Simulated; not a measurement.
# AlH₃ (triplet): PBE, r2SCAN, PBE0, B3LYP, r2SCANh over vertical spin and charge gaps and displaced geometries, cc-pVDZ

Aim: run AlH₃ (triplet) with these functionals over vertical spin and charge gaps and displaced geometries, and hold them against the top wave-function level at the same points.

Method: cc-pVDZ, all electrons in the functionals; program: unnamed code, Gaussian basis.

Plan: PBE, r2SCAN, PBE0, B3LYP, r2SCANh, at charge 0, triplet; charge 0, singlet; charge 0, quintet; charge 1, doublet; charge 1, quartet; displaced geometry v1; displaced geometry v2 (not every functional at every point).

32 further runs of the same task are left out: 2 for a mislabelled method, 8 for a known fault of the program, 10 that didn't finish, 12 set aside as unsound or not needed.

### Step 1. The geometry

The geometry is a PBE0/def2-TZVP stationary point (not a proven minimum).

4 atoms, charge 0, spin multiplicity 3.

Atoms are counted from 1 here; the program's logs count them from 0.

Bond lengths: Al1–H2 1.590 Å, Al1–H3 1.843 Å, Al1–H4 1.843 Å, H3–H4 0.841 Å. Angles: H2–Al1–H3 101.8°, H2–Al1–H4 101.8°, H3–Al1–H4 26.4°, Al1–H3–H4 76.8°, Al1–H4–H3 76.8°.

No dispersion term is added. B3LYP takes the VWN-RPA correlation.

The geometry shown and the zero of energy belong to the point charge 0, triplet. The yardstick, FCI, and other wave-function levels (R restricted, U unrestricted, valence and pair active spaces) come from earlier runs.

### Step 2. PBE, charge 0, triplet

in.yaml reads:

```yaml
crystal:
  periodic: [false, false, false]
  atoms:
    - {symbol: Al, position_ang: [0.000000, 0.074413, -0.095633]}
    - {symbol: H, position_ang: [0.000000, -1.372409, -0.753982]}
    - {symbol: H, position_ang: [0.420650, -0.309773, 1.656991]}
    - {symbol: H, position_ang: [-0.420650, -0.309773, 1.656991]}
basis:
  gaussian: {orbitals: cc-pVDZ}
magnetization: {spin_polarized: true, initial_magnetization: 2}
hamiltonian: {xc: {name: PBE}}
output: {orbitals: {seedname: orbitals}}
```

The run is started by

```
> dft run in.yaml --threads 1 --pin off --events-out ev --progress --plain --max-ram 2393MiB
```

What it wrote (excerpt; [...] marks lines left out):

```text
Functional definition: PBE
  name "PBE"
  cite "Perdew, Burke & Ernzerhof, Phys. Rev. Lett. 77, 3865 (1996) doi:10.1103/PhysRevLett.77.3865"
  parent pbe
[...]
310 factors; integrals over basis functions are off by at most 9.4e-4 eV
[...]
mean field -6638.07449845 eV, -243.9447383694 hartree, gradient 3.4e-5 eV, S^2 2.001345; 0 other end points of the search recorded, 0 dependent functions left out
reference -6638.07453543 eV, -243.9447397285 hartree; 9, 7 occupied and 24, 26 virtual orbitals, 310 factors
Total energy: -6638.07453543 eV, -243.9447397285 hartree
```

Run time: 0.36 s. Hardware: 1 thread of Intel Xeon 6975P-C, shared host.

From the report: ⟨S²⟩ of the determinant 2.001 (pure triplet: 2.00).

### Step 3. PBE, charge 0, singlet

Changes to in.yaml since step 2:

```diff
@@ -9,3 +9,3 @@
   gaussian: {orbitals: cc-pVDZ}
-magnetization: {spin_polarized: true, initial_magnetization: 2}
+magnetization: {spin_polarized: true, initial_magnetization: 0}
 hamiltonian: {xc: {name: PBE}}
```

The command is unchanged.

What it wrote (excerpt; [...] marks lines left out):

```text
Functional definition: PBE
  name "PBE"
  cite "Perdew, Burke & Ernzerhof, Phys. Rev. Lett. 77, 3865 (1996) doi:10.1103/PhysRevLett.77.3865"
  parent pbe
[...]
310 factors; integrals over basis functions are off by at most 9.4e-4 eV
[...]
mean field -6638.27702426 eV, -243.9521810557 hartree, gradient 1.2e-5 eV, S^2 0.545264; 11 other end points of the search recorded, 0 dependent functions left out
reference -6638.27705847 eV, -243.9521823129 hartree; 8, 8 occupied and 25, 25 virtual orbitals, 310 factors
Total energy: -6638.27705847 eV, -243.9521823129 hartree
```

Wall time 1.3 s (1 thread of Intel Xeon 6975P-C, shared host).

From the report: ⟨S²⟩ of the determinant 0.545 (pure singlet: 0.00). The determinant is far from a pure spin state, so its energy mixes those of several spin states (harmless only where they are near-degenerate, as at dissociation).

From charge 0, triplet: -4.7 kcal/mol.

### Step 4. PBE, charge 0, quintet

Changes to in.yaml since step 3:

```diff
@@ -9,3 +9,3 @@
   gaussian: {orbitals: cc-pVDZ}
-magnetization: {spin_polarized: true, initial_magnetization: 0}
+magnetization: {spin_polarized: true, initial_magnetization: 4}
 hamiltonian: {xc: {name: PBE}}
```

Same command.

What it wrote (excerpt; [...] marks lines left out):

```text
Functional definition: PBE
  name "PBE"
  cite "Perdew, Burke & Ernzerhof, Phys. Rev. Lett. 77, 3865 (1996) doi:10.1103/PhysRevLett.77.3865"
  parent pbe
[...]
310 factors; integrals over basis functions are off by at most 9.4e-4 eV
[...]
mean field -6630.79246032 eV, -243.6771284042 hartree, gradient 2.0e-5 eV, S^2 6.000511; 4 other end points of the search recorded, 0 dependent functions left out
reference -6630.79250053 eV, -243.6771298819 hartree; 10, 6 occupied and 23, 27 virtual orbitals, 310 factors
Total energy: -6630.79250053 eV, -243.6771298819 hartree
```

Run time: 0.96 s. Hardware: 1 thread of Intel Xeon 6975P-C, shared host.

From the report: ⟨S²⟩ of the determinant 6.001 (pure quintet: 6.00).

From charge 0, triplet: +167.9 kcal/mol.

### Step 5. PBE, charge 1, doublet

Changes to in.yaml since step 4:

```diff
@@ -9,3 +9,4 @@
   gaussian: {orbitals: cc-pVDZ}
-magnetization: {spin_polarized: true, initial_magnetization: 4}
+total_charge: 1
+magnetization: {spin_polarized: true, initial_magnetization: 1}
 hamiltonian: {xc: {name: PBE}}
```

The command is unchanged.

What it wrote (excerpt; [...] marks lines left out):

```text
Functional definition: PBE
  name "PBE"
  cite "Perdew, Burke & Ernzerhof, Phys. Rev. Lett. 77, 3865 (1996) doi:10.1103/PhysRevLett.77.3865"
  parent pbe
[...]
310 factors; integrals over basis functions are off by at most 9.4e-4 eV
[...]
mean field -6630.99039801 eV, -243.6844024801 hartree, gradient 5.9e-5 eV, S^2 0.752277; 0 other end points of the search recorded, 0 dependent functions left out
reference -6630.99043452 eV, -243.6844038218 hartree; 8, 7 occupied and 25, 26 virtual orbitals, 310 factors
Total energy: -6630.99043452 eV, -243.6844038218 hartree
```

Run time: 0.33 s. Hardware: 1 thread of Intel Xeon 6975P-C, shared host.

From the report: ⟨S²⟩ of the determinant 0.752 (pure doublet: 0.75).

From charge 0, triplet: +163.4 kcal/mol.

### Step 6. PBE, charge 1, quartet

Changes to in.yaml since step 5:

```diff
@@ -10,3 +10,3 @@
 total_charge: 1
-magnetization: {spin_polarized: true, initial_magnetization: 1}
+magnetization: {spin_polarized: true, initial_magnetization: 3}
 hamiltonian: {xc: {name: PBE}}
```

The command is unchanged.

What it wrote (excerpt; [...] marks lines left out):

```text
Functional definition: PBE
  name "PBE"
  cite "Perdew, Burke & Ernzerhof, Phys. Rev. Lett. 77, 3865 (1996) doi:10.1103/PhysRevLett.77.3865"
  parent pbe
[...]
310 factors; integrals over basis functions are off by at most 9.4e-4 eV
[...]
mean field -6626.12280074 eV, -243.5055215797 hartree, gradient 3.2e-5 eV, S^2 3.750605; 0 other end points of the search recorded, 0 dependent functions left out
reference -6626.12284056 eV, -243.5055230433 hartree; 9, 6 occupied and 24, 27 virtual orbitals, 310 factors
Total energy: -6626.12284056 eV, -243.5055230433 hartree
```

Wall time 0.33 s (1 thread of Intel Xeon 6975P-C, shared host).

From the report: ⟨S²⟩ of the determinant 3.751 (pure quartet: 3.75).

From charge 0, triplet: +275.6 kcal/mol.

### Step 7. PBE, displaced geometry v1

in.yaml reads:

```yaml
crystal:
  periodic: [false, false, false]
  atoms:
    - {symbol: Al, position_ang: [0.000314, 0.074165, -0.092647]}
    - {symbol: H, position_ang: [-0.000519, -1.388800, -0.762149]}
    - {symbol: H, position_ang: [0.468095, -0.266854, 1.606210]}
    - {symbol: H, position_ang: [-0.475982, -0.329668, 1.636013]}
basis:
  gaussian: {orbitals: cc-pVDZ}
magnetization: {spin_polarized: true, initial_magnetization: 2}
hamiltonian: {xc: {name: PBE}}
output: {orbitals: {seedname: orbitals}}
```

Same command.

What it wrote (excerpt; [...] marks lines left out):

```text
Functional definition: PBE
  name "PBE"
  cite "Perdew, Burke & Ernzerhof, Phys. Rev. Lett. 77, 3865 (1996) doi:10.1103/PhysRevLett.77.3865"
  parent pbe
[...]
310 factors; integrals over basis functions are off by at most 1.0e-3 eV
[...]
mean field -6638.05972953 eV, -243.9441956217 hartree, gradient 1.6e-5 eV, S^2 2.001378; 0 other end points of the search recorded, 0 dependent functions left out
reference -6638.05976649 eV, -243.9441969800 hartree; 9, 7 occupied and 24, 26 virtual orbitals, 310 factors
Total energy: -6638.05976649 eV, -243.9441969800 hartree
```

Wall time 0.36 s (1 thread of Intel Xeon 6975P-C, shared host).

From the report: ⟨S²⟩ of the determinant 2.001 (pure triplet: 2.00).

From charge 0, triplet: +0.3 kcal/mol.

### Step 8. PBE, displaced geometry v2

in.yaml reads:

```yaml
crystal:
  periodic: [false, false, false]
  atoms:
    - {symbol: Al, position_ang: [0.008676, 0.077604, -0.096864]}
    - {symbol: H, position_ang: [-0.156198, -1.360844, -0.743619]}
    - {symbol: H, position_ang: [0.341072, -0.330632, 1.659174]}
    - {symbol: H, position_ang: [-0.417119, -0.385902, 1.677388]}
basis:
  gaussian: {orbitals: cc-pVDZ}
magnetization: {spin_polarized: true, initial_magnetization: 2}
hamiltonian: {xc: {name: PBE}}
output: {orbitals: {seedname: orbitals}}
```

The command is unchanged.

What it wrote (excerpt; [...] marks lines left out):

```text
Functional definition: PBE
  name "PBE"
  cite "Perdew, Burke & Ernzerhof, Phys. Rev. Lett. 77, 3865 (1996) doi:10.1103/PhysRevLett.77.3865"
  parent pbe
[...]
308 factors; integrals over basis functions are off by at most 1.4e-3 eV
[...]
mean field -6637.96214287 eV, -243.9406093780 hartree, gradient 1.6e-5 eV, S^2 2.001355; 0 other end points of the search recorded, 0 dependent functions left out
reference -6637.96218022 eV, -243.9406107505 hartree; 9, 7 occupied and 24, 26 virtual orbitals, 308 factors
Total energy: -6637.96218022 eV, -243.9406107505 hartree
```

Run time: 0.33 s. Hardware: 1 thread of Intel Xeon 6975P-C, shared host.

From the report: ⟨S²⟩ of the determinant 2.001 (pure triplet: 2.00).

From charge 0, triplet: +2.6 kcal/mol.

### Step 9. r2SCAN, charge 0, triplet

in.yaml reads:

```yaml
crystal:
  periodic: [false, false, false]
  atoms:
    - {symbol: Al, position_ang: [0.000000, 0.074413, -0.095633]}
    - {symbol: H, position_ang: [0.000000, -1.372409, -0.753982]}
    - {symbol: H, position_ang: [0.420650, -0.309773, 1.656991]}
    - {symbol: H, position_ang: [-0.420650, -0.309773, 1.656991]}
basis:
  gaussian: {orbitals: cc-pVDZ}
magnetization: {spin_polarized: true, initial_magnetization: 2}
hamiltonian: {xc: {name: r2SCAN}}
output: {forces: true}
```

The command is unchanged.

What it wrote:

```text
Functional definition: r2SCAN
  name "r2SCAN"
  cite "Furness, Kaplan, Ning, Perdew & Sun, J. Phys. Chem. Lett. 11, 8208 (2020) doi:10.1021/acs.jpclett.0c02405"
  cite "Furness, Kaplan, Ning, Perdew & Sun, J. Phys. Chem. Lett. 11, 9248 (2020) doi:10.1021/acs.jpclett.0c03077"
  parent r2scan
  parameter k0 = 0.174
  parameter k1 = 0.065
  parameter a1 = 4.9479
  exchange = r2scan_x(k0 = k0, k1 = k1, a1 = a1)
  correlation = r2scan_c
310 factors; integrals over basis functions are off by at most 9.4e-4 eV
mean field evaluation 1: about -6640.5948 eV, gradient 8.0e0 eV
mean field evaluation 2: about -6640.8782 eV, gradient 6.1e0 eV
mean field evaluation 4: about -6641.3302 eV, gradient 1.3e-1 eV
mean field evaluation 8: about -6641.3288 eV, gradient 4.7e-3 eV
mean field -6641.32875113 eV, -244.0643299497 hartree, gradient 5.1e-5 eV, S^2 2.002838; 0 other end points of the search recorded, 0 dependent functions left out
the calculation of the forces begins
reference -6641.32876501 eV, -244.0643304599 hartree; 9, 7 occupied and 24, 26 virtual orbitals, 310 factors
Total energy: -6641.32876501 eV, -244.0643304599 hartree
Atom 0 at     0.000000     0.074413    -0.095633 Å, force     0.000000     0.097503    -0.038643 eV/Å
Atom 1 at     0.000000    -1.372409    -0.753982 Å, force    -0.000000    -0.087279    -0.051181 eV/Å
Atom 2 at     0.420650    -0.309773     1.656991 Å, force     0.311841    -0.005112     0.044912 eV/Å
Atom 3 at    -0.420650    -0.309773     1.656991 Å, force    -0.311841    -0.005112     0.044912 eV/Å
Dipole moment:     0.000000     0.096139     0.193870 e Å
```

It took 0.8 s on 1 thread of Intel Xeon 6975P-C, shared host.

From the report: ⟨S²⟩ of the determinant 2.003 (pure triplet: 2.00).

### Step 10. r2SCAN, charge 0, singlet

Changes to in.yaml since step 9:

```diff
@@ -9,4 +9,3 @@
   gaussian: {orbitals: cc-pVDZ}
-magnetization: {spin_polarized: true, initial_magnetization: 2}
+magnetization: {spin_polarized: true, initial_magnetization: 0}
 hamiltonian: {xc: {name: r2SCAN}}
-output: {forces: true}
```

The command is unchanged.

What it wrote (excerpt; [...] marks lines left out):

```text
Functional definition: r2SCAN
  name "r2SCAN"
  cite "Furness, Kaplan, Ning, Perdew & Sun, J. Phys. Chem. Lett. 11, 8208 (2020) doi:10.1021/acs.jpclett.0c02405"
  cite "Furness, Kaplan, Ning, Perdew & Sun, J. Phys. Chem. Lett. 11, 9248 (2020) doi:10.1021/acs.jpclett.0c03077"
  parent r2scan
[...]
310 factors; integrals over basis functions are off by at most 9.4e-4 eV
[...]
mean field -6641.41144127 eV, -244.0673687565 hartree, gradient 3.6e-5 eV, S^2 0.681453; 9 other end points of the search recorded, 0 dependent functions left out
reference -6641.41145492 eV, -244.0673692578 hartree; 8, 8 occupied and 25, 25 virtual orbitals, 310 factors
Total energy: -6641.41145492 eV, -244.0673692578 hartree
```

Run time: 2.1 s. Hardware: 1 thread of Intel Xeon 6975P-C, shared host.

From the report: ⟨S²⟩ of the determinant 0.681 (pure singlet: 0.00). The determinant is far from a pure spin state, so its energy mixes those of several spin states (harmless only where they are near-degenerate, as at dissociation).

From charge 0, triplet: -1.9 kcal/mol.

### Step 11. r2SCAN, charge 0, quintet

Changes to in.yaml since step 10:

```diff
@@ -9,3 +9,4 @@
   gaussian: {orbitals: cc-pVDZ}
-magnetization: {spin_polarized: true, initial_magnetization: 0}
+magnetization: {spin_polarized: true, initial_magnetization: 4}
 hamiltonian: {xc: {name: r2SCAN}}
+output: {forces: true}
```

Same command.

What it wrote:

```text
Functional definition: r2SCAN
  name "r2SCAN"
  cite "Furness, Kaplan, Ning, Perdew & Sun, J. Phys. Chem. Lett. 11, 8208 (2020) doi:10.1021/acs.jpclett.0c02405"
  cite "Furness, Kaplan, Ning, Perdew & Sun, J. Phys. Chem. Lett. 11, 9248 (2020) doi:10.1021/acs.jpclett.0c03077"
  parent r2scan
  parameter k0 = 0.174
  parameter k1 = 0.065
  parameter a1 = 4.9479
  exchange = r2scan_x(k0 = k0, k1 = k1, a1 = a1)
  correlation = r2scan_c
310 factors; integrals over basis functions are off by at most 9.4e-4 eV
mean field evaluation 1: about -6633.1302 eV, gradient 8.7e0 eV
mean field evaluation 2: about -6632.5664 eV, gradient 1.1e1 eV
mean field evaluation 4: about -6634.0824 eV, gradient 4.7e-1 eV
mean field evaluation 8: about -6634.0845 eV, gradient 7.8e-3 eV
mean field evaluation 16: about -6632.3417 eV, gradient 4.9e0 eV
mean field evaluation 32: about -6633.9159 eV, gradient 3.0e0 eV
mean field -6634.08451219 eV, -243.7981090790 hartree, gradient 7.5e-5 eV, S^2 6.000947; 3 other end points of the search recorded, 0 dependent functions left out
the calculation of the forces begins
reference -6634.08452713 eV, -243.7981096280 hartree; 10, 6 occupied and 23, 27 virtual orbitals, 310 factors
Total energy: -6634.08452713 eV, -243.7981096280 hartree
Atom 0 at     0.000000     0.074413    -0.095633 Å, force    -0.000000     3.681067    -1.603988 eV/Å
Atom 1 at     0.000000    -1.372409    -0.753982 Å, force    -0.000000    -2.934520    -1.166676 eV/Å
Atom 2 at     0.420650    -0.309773     1.656991 Å, force    -0.387213    -0.373274     1.385332 eV/Å
Atom 3 at    -0.420650    -0.309773     1.656991 Å, force     0.387213    -0.373274     1.385332 eV/Å
Dipole moment:     0.000000    -0.453218     0.285945 e Å
```

Wall time 1.6 s (1 thread of Intel Xeon 6975P-C, shared host).

From the report: ⟨S²⟩ of the determinant 6.001 (pure quintet: 6.00).

From charge 0, triplet: +167.1 kcal/mol.

### Step 12. r2SCAN, charge 1, doublet

Changes to in.yaml since step 11:

```diff
@@ -9,4 +9,4 @@
   gaussian: {orbitals: cc-pVDZ}
-magnetization: {spin_polarized: true, initial_magnetization: 4}
+total_charge: 1
+magnetization: {spin_polarized: true, initial_magnetization: 1}
 hamiltonian: {xc: {name: r2SCAN}}
-output: {forces: true}
```

The command is unchanged.

What it wrote (excerpt; [...] marks lines left out):

```text
Functional definition: r2SCAN
  name "r2SCAN"
  cite "Furness, Kaplan, Ning, Perdew & Sun, J. Phys. Chem. Lett. 11, 8208 (2020) doi:10.1021/acs.jpclett.0c02405"
  cite "Furness, Kaplan, Ning, Perdew & Sun, J. Phys. Chem. Lett. 11, 9248 (2020) doi:10.1021/acs.jpclett.0c03077"
  parent r2scan
[...]
310 factors; integrals over basis functions are off by at most 9.4e-4 eV
[...]
mean field -6634.12975737 eV, -243.7997718085 hartree, gradient 8.9e-5 eV, S^2 0.754448; 0 other end points of the search recorded, 0 dependent functions left out
reference -6634.12977108 eV, -243.7997723126 hartree; 8, 7 occupied and 25, 26 virtual orbitals, 310 factors
Total energy: -6634.12977108 eV, -243.7997723126 hartree
```

It took 0.66 s on 1 thread of Intel Xeon 6975P-C, shared host.

From the report: ⟨S²⟩ of the determinant 0.754 (pure doublet: 0.75).

From charge 0, triplet: +166.0 kcal/mol.

### Step 13. r2SCAN, charge 1, quartet

Changes to in.yaml since step 12:

```diff
@@ -10,3 +10,3 @@
 total_charge: 1
-magnetization: {spin_polarized: true, initial_magnetization: 1}
+magnetization: {spin_polarized: true, initial_magnetization: 3}
 hamiltonian: {xc: {name: r2SCAN}}
```

The command is unchanged.

What it wrote (excerpt; [...] marks lines left out):

```text
Functional definition: r2SCAN
  name "r2SCAN"
  cite "Furness, Kaplan, Ning, Perdew & Sun, J. Phys. Chem. Lett. 11, 8208 (2020) doi:10.1021/acs.jpclett.0c02405"
  cite "Furness, Kaplan, Ning, Perdew & Sun, J. Phys. Chem. Lett. 11, 9248 (2020) doi:10.1021/acs.jpclett.0c03077"
  parent r2scan
[...]
310 factors; integrals over basis functions are off by at most 9.4e-4 eV
[...]
mean field -6629.45312497 eV, -243.6279087380 hartree, gradient 2.4e-5 eV, S^2 3.750847; 0 other end points of the search recorded, 0 dependent functions left out
reference -6629.45313941 eV, -243.6279092686 hartree; 9, 6 occupied and 24, 27 virtual orbitals, 310 factors
Total energy: -6629.45313941 eV, -243.6279092686 hartree
```

Run time: 0.66 s. Hardware: 1 thread of Intel Xeon 6975P-C, shared host.

From the report: ⟨S²⟩ of the determinant 3.751 (pure quartet: 3.75).

From charge 0, triplet: +273.9 kcal/mol.

### Step 14. r2SCAN, displaced geometry v1

in.yaml reads:

```yaml
crystal:
  periodic: [false, false, false]
  atoms:
    - {symbol: Al, position_ang: [0.000314, 0.074165, -0.092647]}
    - {symbol: H, position_ang: [-0.000519, -1.388800, -0.762149]}
    - {symbol: H, position_ang: [0.468095, -0.266854, 1.606210]}
    - {symbol: H, position_ang: [-0.475982, -0.329668, 1.636013]}
basis:
  gaussian: {orbitals: cc-pVDZ}
magnetization: {spin_polarized: true, initial_magnetization: 2}
hamiltonian: {xc: {name: r2SCAN}}
```

Launched as before.

What it wrote (excerpt; [...] marks lines left out):

```text
Functional definition: r2SCAN
  name "r2SCAN"
  cite "Furness, Kaplan, Ning, Perdew & Sun, J. Phys. Chem. Lett. 11, 8208 (2020) doi:10.1021/acs.jpclett.0c02405"
  cite "Furness, Kaplan, Ning, Perdew & Sun, J. Phys. Chem. Lett. 11, 9248 (2020) doi:10.1021/acs.jpclett.0c03077"
  parent r2scan
[...]
310 factors; integrals over basis functions are off by at most 1.0e-3 eV
[...]
mean field -6641.29425995 eV, -244.0630624223 hartree, gradient 2.6e-5 eV, S^2 2.002868; 0 other end points of the search recorded, 0 dependent functions left out
reference -6641.29427375 eV, -244.0630629294 hartree; 9, 7 occupied and 24, 26 virtual orbitals, 310 factors
Total energy: -6641.29427375 eV, -244.0630629294 hartree
```

Run time: 0.69 s. Hardware: 1 thread of Intel Xeon 6975P-C, shared host.

From the report: ⟨S²⟩ of the determinant 2.003 (pure triplet: 2.00).

From charge 0, triplet: +0.8 kcal/mol.

### Step 15. r2SCAN, displaced geometry v2

in.yaml reads:

```yaml
crystal:
  periodic: [false, false, false]
  atoms:
    - {symbol: Al, position_ang: [0.008676, 0.077604, -0.096864]}
    - {symbol: H, position_ang: [-0.156198, -1.360844, -0.743619]}
    - {symbol: H, position_ang: [0.341072, -0.330632, 1.659174]}
    - {symbol: H, position_ang: [-0.417119, -0.385902, 1.677388]}
basis:
  gaussian: {orbitals: cc-pVDZ}
magnetization: {spin_polarized: true, initial_magnetization: 2}
hamiltonian: {xc: {name: r2SCAN}}
output: {forces: true}
```

The command is unchanged.

What it wrote:

```text
Functional definition: r2SCAN
  name "r2SCAN"
  cite "Furness, Kaplan, Ning, Perdew & Sun, J. Phys. Chem. Lett. 11, 8208 (2020) doi:10.1021/acs.jpclett.0c02405"
  cite "Furness, Kaplan, Ning, Perdew & Sun, J. Phys. Chem. Lett. 11, 9248 (2020) doi:10.1021/acs.jpclett.0c03077"
  parent r2scan
  parameter k0 = 0.174
  parameter k1 = 0.065
  parameter a1 = 4.9479
  exchange = r2scan_x(k0 = k0, k1 = k1, a1 = a1)
  correlation = r2scan_c
308 factors; integrals over basis functions are off by at most 1.4e-3 eV
mean field evaluation 1: about -6640.4760 eV, gradient 8.2e0 eV
mean field evaluation 2: about -6640.7751 eV, gradient 6.1e0 eV
mean field evaluation 4: about -6641.2315 eV, gradient 1.7e-1 eV
mean field evaluation 8: about -6641.2309 eV, gradient 4.6e-3 eV
mean field -6641.23092099 eV, -244.0607347585 hartree, gradient 2.2e-5 eV, S^2 2.002862; 0 other end points of the search recorded, 0 dependent functions left out
the calculation of the forces begins
reference -6641.23093497 eV, -244.0607352721 hartree; 9, 7 occupied and 24, 26 virtual orbitals, 308 factors
Total energy: -6641.23093497 eV, -244.0607352721 hartree
Atom 0 at     0.008676     0.077604    -0.096864 Å, force    -0.105553     0.181634    -0.184048 eV/Å
Atom 1 at    -0.156198    -1.360844    -0.743619 Å, force     0.045886    -0.130887    -0.072379 eV/Å
Atom 2 at     0.341072    -0.330632     1.659174 Å, force     2.090425    -0.028107     0.178535 eV/Å
Atom 3 at    -0.417119    -0.385902     1.677388 Å, force    -2.030758    -0.022640     0.077892 eV/Å
Dipole moment:     0.024977     0.083577     0.232125 e Å
```

Run time: 0.78 s. Hardware: 1 thread of Intel Xeon 6975P-C, shared host.

From the report: ⟨S²⟩ of the determinant 2.003 (pure triplet: 2.00).

From charge 0, triplet: +2.3 kcal/mol.

(Continued in part 2 of 3.)
